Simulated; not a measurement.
**Polymorphs of Sb2Os**

Computed with DFT PBE, scalar-relativistic, plane waves, PAW. All cells share a 420 eV cutoff and Γ-centred k meshes spaced at most 0.3 Å⁻¹ (0.19 for metals, 2π included).

These are static lattice energies at zero pressure. Larger cells and other orderings weren't all tried, so the list isn't exhaustive. The k mesh leaves about 4 meV/atom of noise in metals. Spin–orbit coupling is left out. No run is spin-polarised.

```csv
#,started from,space group,atoms,V (Å³/atom),ΔE (meV/atom),gap on mesh (eV)
1,database cell,Pnnm (No. 58),6,22.1,0,0.35
2,fluorite type,Fm-3m (No. 225),3,22.3,170,0.00
3,rutile type,P4_2/mnm (No. 136),6,25.3,251,0.00
4,cuprite type,Pn-3m (No. 224),6,31.2,787,0.00
5,sites of a reported Li2Pt cell,P6/mmm (No. 191),3,21.7,1274,0.00
```

The lowest structure: Space group Pnnm (No. 58), orthorhombic, a = 6.015 Å, b = 6.763 Å, c = 3.254 Å. Sb has 3 Os at 2.66–2.69 Å, 1 Sb at 2.91 Å and 2 Sb at 3.25 Å (next Sb at 3.72 Å); Os is coordinated by 6 Sb at 2.66–2.69 Å and 2 Os at 3.25 Å. Its energy against the elements is 0.010 eV/atom. Formation energies are uncorrected and refer to the lowest elemental structures computed at the same level.

```
Sb Os
1.0
     6.01500    0.00000    0.00000
     0.00000    6.76348    0.00000
     0.00000    0.00000    3.25405
Sb Os
4 2
Cartesian
  1.0924 2.4207 0.0000
  4.9226 4.3428 0.0000
  4.0999 0.9610 1.6270
  1.9151 5.8025 1.6270
  0.0000 0.0000 0.0000
  3.0075 3.3817 1.6270
```

The second: Space group Fm-3m (No. 225), cubic, a = 6.443 Å. Around Sb lie 4 Os at 2.79 Å and 6 Sb at 3.22 Å; Os is coordinated by 8 Sb at 2.79 Å.

Time and hardware: 11 of the runs behind this (inputs of 2 to 6 atoms) took 9.8 s to 6.9 min of wall time each (median 38 s), on 1 to 2 threads of Arm Neoverse V1 or Intel Xeon 6975P-C (Granite Rapids), where recorded. Launch command of the longest: `dft run input.yaml --threads 1 --pin off --max-ram 2560MiB --backend cpu --events-out ev --progress --plain --runs-dir out`. Some hosts were shared with other jobs. The program was a development build.
